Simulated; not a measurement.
# AlSiH₄ (doublet): one geometry, many settings at a displaced geometry (v1)

Aim: run AlSiH₄ (doublet) at one geometry under a spread of methods and options, and see what each costs and gives.

Computed with an electronic-structure code, Gaussian basis. Level: the settings change from run to run.

15 further runs of the same task are left out: 4 that didn't finish, 11 set aside as unsound or not needed. Runs told in other sessions of the task aren't counted.

### 1 The system

The geometry is a PBE0/def2-TZVP stationary point (not a proven minimum) with its atoms shifted at random (size 0.040 Å).

6 atoms, charge 0, spin multiplicity 2.

Atoms are counted from 1 here; the program's logs count them from 0.

Bond lengths: Si1–Al2 2.489 Å, Si1–H3 1.514 Å, Si1–H4 1.449 Å, Si1–H5 1.549 Å, Al2–H6 1.620 Å. Angles: Al2–Si1–H3 113.6°, Al2–Si1–H4 108.6°, Al2–Si1–H5 105.4°, H3–Si1–H4 109.2°, H3–Si1–H5 111.0°, H4–Si1–H5 109.0°, Si1–Al2–H6 121.4°.

### 2 CCSD(T) on ROHF/cc-pVDZ

File in.yaml:

```yaml
crystal:
  periodic: [false, false, false]
  atoms:
    - {symbol: Si, position_ang: [0.002783, 0.056622, 1.166808]}
    - {symbol: Al, position_ang: [0.001950, -0.110044, -1.316633]}
    - {symbol: H, position_ang: [0.049914, 1.480915, 1.677907]}
    - {symbol: H, position_ang: [1.146041, -0.671179, 1.678459]}
    - {symbol: H, position_ang: [-1.294152, -0.655000, 1.626970]}
    - {symbol: H, position_ang: [-0.031537, 1.213317, -2.250631]}
basis:
  gaussian: {orbitals: cc-pVDZ, fitting: {mean_field: def2-universal-jkfit}}
magnetization: {spin_polarized: false, initial_magnetization: 1}
correlation: {method: ccsd_t, electrons: outside_noble_gas}
scf: {omitted_lower_state_checks: [cluster_reference]}
output: {forces: true}
```

The run is started by

```sh
dft run in.yaml --threads 1 --pin off --events-out ev --progress --plain --max-ram 2393MiB
```

What it wrote (excerpt; [...] marks lines left out):

```text
Functional definition: HF
  name "HF"
  cite "Fock, Z. Phys. 61, 126 (1930) doi:10.1007/BF01340294"
  parent pbe
[...]
328 factors; integrals over basis functions are off by at most 4.1e-1 eV
[...]
mean field -14507.03260820 eV, -533.1236151315 hartree, gradient 1.1e-6 eV, S^2 0.750000; 2 other end points of the search recorded, 0 dependent functions left out
10 core orbitals not correlated: weight in the atoms' cores, before any rotation towards them, 1.000 or more for the frozen orbitals, at most 0.000 for the correlated occupied ones
reference -14507.03260820 eV, -533.1236151315 hartree; 6, 5 occupied and 40, 41 virtual orbitals, 328 factors
second order -4.17582063 eV of doubles, -0.01958971 eV of singles
cycle   1  -5.01325915 eV  change   -8.2e-1 eV  update   7.4e-2
[...]
cycle  16  -5.34326882 eV  change   -9.4e-7 eV  update   5.8e-7
perturbative correction -0.12789473 eV, -0.0047000448 hartree
[...]
Total energy: -14512.50377176 eV, -533.3246766837 hartree
Atom 0 at     0.002783     0.056622     1.166808 Å, force    -1.302194     0.335490    -0.244177 eV/Å
Atom 1 at     0.001950    -0.110044    -1.316633 Å, force     0.018415     0.122729    -0.232625 eV/Å
Atom 2 at     0.049914     1.480915     1.677907 Å, force    -0.082101    -0.319327     0.026219 eV/Å
Atom 3 at     1.146041    -0.671179     1.678459 Å, force     0.682352    -0.465487     0.446765 eV/Å
Atom 4 at    -1.294152    -0.655000     1.626970 Å, force     0.688624     0.438790    -0.066261 eV/Å
Atom 5 at    -0.031537     1.213317    -2.250631 Å, force    -0.005097    -0.112195     0.070080 eV/Å
Dipole moment:     0.022966    -0.059383    -0.054392 e Å
Checks for a lower state left out: cluster_reference
```

Run time: 2.9 s. Hardware: 1 thread of INTEL XEON PLATINUM 8581C at 2.30GHz, shared host.

From the report: correlation -5.4712 eV; T1 0.020; largest double amplitude 0.04.

### 3 BCCD(T) on UHF/cc-pVDZ

Edit in.yaml of step 2 so:

```diff
@@ -10,6 +10,4 @@
 basis:
-  gaussian: {orbitals: cc-pVDZ, fitting: {mean_field: def2-universal-jkfit}}
-magnetization: {spin_polarized: false, initial_magnetization: 1}
-correlation: {method: ccsd_t, electrons: outside_noble_gas}
-scf: {omitted_lower_state_checks: [cluster_reference]}
-output: {forces: true}
+  gaussian: {orbitals: cc-pVDZ}
+magnetization: {spin_polarized: true, initial_magnetization: 1}
+correlation: {method: bccd_t, electrons: outside_noble_gas, diis_vectors: 1}
```

Launched as before.

What it wrote (excerpt; [...] marks lines left out):

```text
Functional definition: HF
  name "HF"
  cite "Fock, Z. Phys. 61, 126 (1930) doi:10.1007/BF01340294"
  parent pbe
[...]
535 factors; integrals over basis functions are off by at most 1.1e-3 eV
[...]
mean field -14507.06823721 eV, -533.1249244736 hartree, gradient 2.4e-6 eV, S^2 0.756830; 3 other end points of the search recorded, 0 dependent functions left out
determinant -14507.06823721 eV, -533.1249244736 hartree, with singles and doubles -14512.38040166 eV, -533.3201429164 hartree
determinant -14505.49092475 eV, -533.0669593096 hartree, with singles and doubles -14510.94164516 eV, -533.2672695900 hartree
10 core orbitals not correlated: weight in the atoms' cores, before any rotation towards them, 1.000 or more for the frozen orbitals, at most 0.000 for the correlated occupied ones
reference -14507.06823721 eV, -533.1249244736 hartree; 6, 5 occupied and 40, 41 virtual orbitals, 535 factors
second order -4.17744867 eV of doubles, -0.00000000 eV of singles
cycle   1  -5.30814882 eV  change    4.0e-3 eV  update   3.0e-3
[...]
cycle   9  -5.30731560 eV  change   -1.1e-6 eV  update   1.2e-5
perturbative correction -0.13230025 eV, -0.0048619446 hartree
Total energy: -14512.50785307 eV, -533.3248266692 hartree
```

Run time: 2.2 s. Hardware: 1 thread of INTEL XEON PLATINUM 8581C at 2.30GHz, shared host.

From the report: ⟨S²⟩ of the determinant 0.757 (pure doublet: 0.75); correlation -5.4396 eV; largest double amplitude 0.04.

### 4 CCSDT(Q)/B/6-31G

Edit in.yaml of step 3 so:

```diff
@@ -10,4 +10,6 @@
 basis:
-  gaussian: {orbitals: cc-pVDZ}
+  gaussian: {orbitals: 6-31G}
 magnetization: {spin_polarized: true, initial_magnetization: 1}
-correlation: {method: bccd_t, electrons: outside_noble_gas, diis_vectors: 1}
+hamiltonian: {xc: {name: PBE0}, pseudopotentials: {relativity: none}}
+correlation: {method: ccsdt_q_b, electrons: valence}
+scf: {lower_state_search: full}
```

Same command.

What it wrote (excerpt; [...] marks lines left out):

```text
Functional definition: PBE0
  name "PBE0"
  cite "Adamo & Barone, J. Chem. Phys. 110, 6158 (1999) doi:10.1063/1.478522"
  cite "Perdew, Burke & Ernzerhof, Phys. Rev. Lett. 77, 3865 (1996) doi:10.1103/PhysRevLett.77.3865"
  parent pbe
[...]
735 factors; integrals over basis functions are off by at most 1.2e-7 eV
[...]
mean field -14529.43187680 eV, -533.9467730699 hartree, gradient 3.7e-6 eV, S^2 0.750946; 4 other end points of the search recorded, 0 dependent functions left out
10 core orbitals not correlated: weight in the atoms' cores, before any rotation towards them, 1.000 or more for the frozen orbitals, at most 0.000 for the correlated occupied ones
reference -14504.40035302 eV, -533.0268815376 hartree; 6, 5 occupied and 18, 19 virtual orbitals, 735 factors
second order -2.32119393 eV of doubles, -0.13542201 eV of singles
cycle   1  -2.98229211 eV  change   -5.3e-1 eV  update   6.6e-2
[...]
cycle  14  -3.30793888 eV  change    8.4e-8 eV  update   8.9e-7
perturbative correction -0.00186246 eV, -0.0000684440 hartree
Total energy: -14507.71015435 eV, -533.1485144933 hartree
```

It took 4.7 s on 1 thread of INTEL XEON PLATINUM 8581C at 2.30GHz, shared host.

From the report: ⟨S²⟩ of the determinant 0.751 (pure doublet: 0.75); correlation -3.3098 eV; T1 0.015; largest double amplitude 0.04. The orbitals are Kohn-Sham ones, so correlation energy and T1 don't compare with those on Hartree-Fock orbitals.

### 5 CCSDT(Q) on ROHF/6-31G

Edit in.yaml of step 4 so:

```diff
@@ -11,5 +11,4 @@
   gaussian: {orbitals: 6-31G}
-magnetization: {spin_polarized: true, initial_magnetization: 1}
-hamiltonian: {xc: {name: PBE0}, pseudopotentials: {relativity: none}}
-correlation: {method: ccsdt_q_b, electrons: valence}
-scf: {lower_state_search: full}
+magnetization: {spin_polarized: false, initial_magnetization: 1}
+correlation: {method: ccsdt_q, electrons: outside_noble_gas}
+output: {forces: true}
```

Launched as before.

What it wrote (excerpt; [...] marks lines left out):

```text
Functional definition: HF
  name "HF"
  cite "Fock, Z. Phys. 61, 126 (1930) doi:10.1007/BF01340294"
  parent pbe
[...]
735 factors; integrals over basis functions are off by at most 1.2e-7 eV
[...]
mean field -14504.62213513 eV, -533.0350318802 hartree, gradient 1.5e-6 eV, S^2 0.750000; 3 other end points of the search recorded, 0 dependent functions left out
[...]
determinant -14504.62213513 eV, -533.0350318802 hartree, with singles and doubles -14507.70544710 eV, -533.1483415050 hartree
determinant -14502.97259054 eV, -532.9744122345 hartree, with singles and doubles -14506.32311578 eV, -533.0975417660 hartree
10 core orbitals not correlated: weight in the atoms' cores, before any rotation towards them, 1.000 or more for the frozen orbitals, at most 0.000 for the correlated occupied ones
reference -14504.62213513 eV, -533.0350318802 hartree; 6, 5 occupied and 18, 19 virtual orbitals, 735 factors
second order -2.21897705 eV of doubles, -0.00883581 eV of singles
cycle   1  -2.78664312 eV  change   -5.6e-1 eV  update   7.1e-2
[...]
cycle  15  -3.15036743 eV  change    9.9e-7 eV  update   4.8e-7
perturbative correction -0.00185282 eV, -0.0000680901 hartree
[...]
Total energy: -14507.77435539 eV, -533.1508738380 hartree
Atom 0 at     0.002783     0.056622     1.166808 Å, force    -1.295972     0.334471    -0.468739 eV/Å
Atom 1 at     0.001950    -0.110044    -1.316633 Å, force     0.029078    -0.262533    -0.180472 eV/Å
Atom 2 at     0.049914     1.480915     1.677907 Å, force    -0.066393     0.094616     0.169962 eV/Å
Atom 3 at     1.146041    -0.671179     1.678459 Å, force     1.029127    -0.680358     0.614811 eV/Å
Atom 4 at    -1.294152    -0.655000     1.626970 Å, force     0.319366     0.239569     0.076323 eV/Å
Atom 5 at    -0.031537     1.213317    -2.250631 Å, force    -0.015206     0.274236    -0.211885 eV/Å
Dipole moment:     0.025289    -0.061688    -0.079514 e Å
```

It took 31 s on 1 thread of INTEL XEON PLATINUM 8581C at 2.30GHz, shared host; peak memory 0.55 GiB.

From the report: correlation -3.1522 eV; T1 0.015; largest double amplitude 0.04.

### 6 CCSDT on ROHF/6-31G*

Edit in.yaml of step 5 so:

```diff
@@ -10,5 +10,5 @@
 basis:
-  gaussian: {orbitals: 6-31G}
+  gaussian: {orbitals: "6-31G*"}
 magnetization: {spin_polarized: false, initial_magnetization: 1}
-correlation: {method: ccsdt_q, electrons: outside_noble_gas}
+correlation: {method: ccsdt, electrons: outside_noble_gas}
 output: {forces: true}
```

Same command.

What it wrote (excerpt; [...] marks lines left out):

```text
Functional definition: HF
  name "HF"
  cite "Fock, Z. Phys. 61, 126 (1930) doi:10.1007/BF01340294"
  parent pbe
[...]
860 factors; integrals over basis functions are off by at most 1.8e-7 eV
[...]
mean field -14506.14739143 eV, -533.0910840153 hartree, gradient 7.6e-6 eV, S^2 0.750000; 3 other end points of the search recorded, 0 dependent functions left out
[...]
determinant -14506.14739143 eV, -533.0910840153 hartree, with singles and doubles -14510.34277218 eV, -533.2452614141 hartree
determinant -14504.44387177 eV, -533.0284808225 hartree, with singles and doubles -14508.92270908 eV, -533.1930750575 hartree
10 core orbitals not correlated: weight in the atoms' cores, before any rotation towards them, 1.000 or more for the frozen orbitals, at most 0.000 for the correlated occupied ones
reference -14506.14739143 eV, -533.0910840153 hartree; 6, 5 occupied and 30, 31 virtual orbitals, 860 factors
second order -3.20317562 eV of doubles, -0.01723814 eV of singles
cycle   1  -3.87825759 eV  change   -6.6e-1 eV  update   7.8e-2
[...]
cycle  17  -4.33461207 eV  change    4.6e-7 eV  update   6.2e-7
[...]
Total energy: -14510.48200351 eV, -533.2503780710 hartree
Atom 0 at     0.002783     0.056622     1.166808 Å, force    -1.335313     0.307264    -0.511531 eV/Å
Atom 1 at     0.001950    -0.110044    -1.316633 Å, force     0.024403     0.037783     0.075822 eV/Å
Atom 2 at     0.049914     1.480915     1.677907 Å, force    -0.077019    -0.306980     0.029901 eV/Å
Atom 3 at     1.146041    -0.671179     1.678459 Å, force     0.710231    -0.473124     0.463861 eV/Å
Atom 4 at    -1.294152    -0.655000     1.626970 Å, force     0.685563     0.441382    -0.057120 eV/Å
Atom 5 at    -0.031537     1.213317    -2.250631 Å, force    -0.007865    -0.006326    -0.000933 eV/Å
Dipole moment:     0.024538    -0.034002    -0.047291 e Å
```

Run time: 57 s. Hardware: 1 thread of INTEL XEON PLATINUM 8581C at 2.30GHz, shared host; peak memory 1.1 GiB.

From the report: correlation -4.3346 eV; T1 0.021; largest double amplitude 0.04.

### 7 All runs side by side

Where basis and cores are those of an earlier UCCSDT(Q)/cc-pVDZ run (-14512.5437 eV), and the records show the same count of frozen orbitals and kind of state, the miss against it is given; a blank cell means that this couldn't be shown.

```csv
level,correlated,functions,energy (eV),from UCCSDT(Q) (meV),time
CCSD(T) on ROHF/cc-pVDZ,outside noble gas,56,-14512.5038,40.0,2.9 s
BCCD(T) on UHF/cc-pVDZ,outside noble gas,56,-14512.5079,35.9,2.2 s
CCSDT(Q)/B/6-31G (on PBE0 orbitals),valence,34,-14507.7102,,4.7 s
CCSDT(Q) on ROHF/6-31G,outside noble gas,34,-14507.7744,,31 s
CCSDT on ROHF/6-31G*,outside noble gas,46,-14510.4820,,57 s
```

### 8 Results

| quantity | value |
| --- | --- |
| runs | 5 |
| quickest | BCCD(T) on UHF/cc-pVDZ, 2.2 s |
| slowest | CCSDT on ROHF/6-31G*, 57 s |

**Reading.** Total energies in different bases, with other cores or another treatment of relativity can't be set against each other. CCSDT on ROHF/6-31G* took 26 times as long as BCCD(T) on UHF/cc-pVDZ; the jobs differ in more than the method. Among the correlated runs with a miss given, it spans +36 to +40 meV.

Hardware used for the timed runs behind this: one thread of Intel Xeon Platinum 8581C. The machines were shared, and the program was a development build.
